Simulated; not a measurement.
**C₂H₄S₂: reading failed and doubtful runs**

3 inputs were typed for C₂H₄S₂. Each is run as it stands; the log then has to tell whether the result can be used.

Method: the settings change from run to run; program: unnamed code, Gaussian basis.

### 1 The geometry

The structure was relaxed beforehand with PBE0-D4 in a triple-zeta def2 set.

SMILES `C=C(S)S`, 8 atoms, charge 0, spin multiplicity 1.

Atoms are counted from 1 here; the program's logs count them from 0.

Bond lengths: C1–C2 1.331 Å, C1–H5 1.083 Å, C1–H6 1.082 Å, C2–S3 1.756 Å, C2–S4 1.759 Å, S3–H7 1.344 Å, S4–H8 1.344 Å. Angles: C2–C1–H5 121.6°, C2–C1–H6 120.4°, H5–C1–H6 118.0°, C1–C2–S3 126.0°, C1–C2–S4 120.6°, S3–C2–S4 113.2°, C2–S3–H7 96.7°, C2–S4–H8 96.7°.

Geometry (Å):

```
C    -0.2542    0.9867   -0.6131
C    -0.1060   -0.2019   -0.0326
S     1.4168   -1.0231    0.2663
S    -1.5114   -1.1704    0.3946
H     0.5925    1.5332   -1.0097
H    -1.2368    1.4303   -0.7100
H     2.2092    0.0508    0.1047
H    -1.0180   -1.6628    1.5442
```

### 2 Input 1

The input, in.yaml:

```yaml
crystal:
  periodic: [false, false, false]
  atoms:
    - {symbol: C, position_ang: [-0.254230, 0.766138, -0.744765]}
    - {symbol: C, position_ang: [-0.240974, -0.445404, -0.041728]}
    - {symbol: S, position_ang: [1.174157, -1.062075, 0.220720]}
    - {symbol: S, position_ang: [-1.724867, -1.330817, 0.317551]}
    - {symbol: H, position_ang: [0.504574, 1.555067, -1.004870]}
    - {symbol: H, position_ang: [-1.264410, 1.406369, -0.854692]}
    - {symbol: H, position_ang: [2.075392, -0.051685, 0.379933]}
    - {symbol: H, position_ang: [-0.666741, -1.550923, 1.618678]}
basis:
  gaussian: {orbitals: "6-31G*", final_grid: {core_spheres: 5, valence_spheres: 4, degree: 11}}
magnetization: {spin_polarized: true, initial_magnetization: 0}
hamiltonian: {xc: {name: HF}}
correlation: {method: mp2, frozen_orbitals: {C: 9}}
accuracy: high
scf: {lower_state_search: light}
output: {forces: true}
```

Command:

```console
$ dft run in.yaml --threads 2 --pin off --events-out ev --progress --plain --max-ram 4352MiB
```

Output:

```text
Functional definition: HF
  name "HF"
  cite "Fock, Z. Phys. 61, 126 (1930) doi:10.1007/BF01340294"
  parent pbe
  exchange = exact_x
  correlation = 0
Error: "frozen_orbitals" has no count for S
```

It took 0.05 s on 2 threads of Arm Neoverse V1, shared host.

Diagnosis: Refused before any calculation. Frozen orbitals are typed for one element alone, and the program wants a count for each. Its coordinates are also moved off the relaxed structure. To mend it, leave frozen_orbitals out, or give every element a count that its core really has.

### 3 Input 2

The input, in.yaml:

```yaml
crystal:
  periodic: [true, true, true]
  atoms:
    - {symbol: C, position_ang: [-0.212367, 0.852874, -0.753778]}
    - {symbol: C, position_ang: [-0.052578, -0.335209, 0.010900]}
    - {symbol: S, position_ang: [1.719118, -1.310145, 0.244352]}
    - {symbol: S, position_ang: [-1.715343, -1.225800, 0.408238]}
    - {symbol: H, position_ang: [0.499059, 1.590040, -0.937165]}
    - {symbol: H, position_ang: [-1.459529, 1.239064, -0.745046]}
    - {symbol: H, position_ang: [2.364272, -0.004066, 0.147406]}
    - {symbol: H, position_ang: [-0.971437, -1.733937, 1.426053]}
basis:
  gaussian: {orbitals: aug-pcseg-2, nuclear_model: gaussian}
magnetization: {spin_polarized: true, initial_magnetization: 0}
hamiltonian: {xc: {name: RPBE}, dispersion: d3bj}
output: {forces: true}
```

The command is unchanged.

Output:

```text
Error: YAML parse error: error: line 2 column 3: crystal: missing field `lattice` (a structure is typed as `lattice` and `atoms`, a molecule's as `atoms` in Å alone, or read from a run's directory, `checkpoint`)
 --> <input>:2:3
  |
1 | crystal:
2 |   periodic: [true, true, true]
  |   ^ crystal: missing field `lattice` (a structure is typed as `lattice` and `atoms`, a molecule's as `atoms` in Å alone, or read from a run's directory, `checkpoint`)
3 |   atoms:
4 |     - {symbol: C, position_ang: [-0.212367, 0.852874, -0.753778]}
  |
```

Wall time 0.05 s (2 threads of Arm Neoverse V1, shared host).

**Diagnosis.** The program refused the input. The molecule is marked periodic without a cell. Its coordinates are also moved off the relaxed structure. Fix: set periodic to false, or give a lattice.

### 4 Input 3

The input, in.yaml:

```yaml
crystal:
  periodic: [false, false, false]
  atoms:
    - {symbol: C, position_ang: [-0.254163, 0.986725, -0.613130]}
    - {symbol: C, position_ang: [-0.106001, -0.201854, -0.032624]}
    - {symbol: S, position_ang: [1.416775, -1.023085, 0.266313]}
    - {symbol: S, position_ang: [-1.511363, -1.170439, 0.394579]}
    - {symbol: H, position_ang: [0.592493, 1.533206, -1.009654]}
    - {symbol: H, position_ang: [-1.236807, 1.430323, -0.710046]}
    - {symbol: H, position_ang: [2.209198, 0.050784, 0.104657]}
    - {symbol: H, position_ang: [-1.018031, -1.662761, 1.544206]}
basis:
  gaussian: {orbitals: aug-cc-pVDZ}
hamiltonian: {xc: {name: PBE0}, dispersion: d4}
```

The command is unchanged.

Output:

```text
Functional definition: PBE0
  name "PBE0"
  cite "Adamo & Barone, J. Chem. Phys. 110, 6158 (1999) doi:10.1063/1.478522"
  cite "Perdew, Burke & Ernzerhof, Phys. Rev. Lett. 77, 3865 (1996) doi:10.1103/PhysRevLett.77.3865"
  parent pbe
  parameter a = 0.25
  parameter kappa = 0.804
  parameter beta = 0.06672455060314922
  exchange = (1 - a)*pbe_x(kappa = kappa, mu = beta*pi^2/3) + a*exact_x
  correlation = pbe_c(beta = beta)
1450 factors; their error is unknown
mean field evaluation 1: about -23790.7599 eV, gradient 5.7e1 eV
mean field evaluation 2: about -23777.9082 eV, gradient 8.4e1 eV
mean field evaluation 4: about -23799.2329 eV, gradient 4.6e0 eV
mean field evaluation 8: about -23799.2953 eV, gradient 8.2e-2 eV
mean field evaluation 16: about -23799.4701 eV, gradient 4.5e-5 eV
mean field -23799.47011931 eV, -874.6143950243 hartree, gradient 4.5e-5 eV, S^2 0.000000; 0 other end points of the search recorded, 0 dependent functions left out
reference -23799.47018400 eV, -874.6143974018 hartree; 24, 24 occupied and 112, 112 virtual orbitals, 1450 factors
Total energy: -23799.64146232 eV, -874.6206917637 hartree
```

Wall time 2.5 s (2 threads of Arm Neoverse V1, shared host).

The program accepted this input and the run converged.

### 5 How the tries ended

```tsv
input	level	ended	cause	time
1	MP2/6-31G*	refused	frozen orbitals are typed for one element alone, and the program wants a count for each	0.05 s
2	RPBE/aug-pcseg-2	refused	the molecule is marked periodic without a cell	0.05 s
3	PBE0/aug-cc-pVDZ	converged		2.5 s
```

2 refused, 1 converged. A refusal costs next to no computing time.
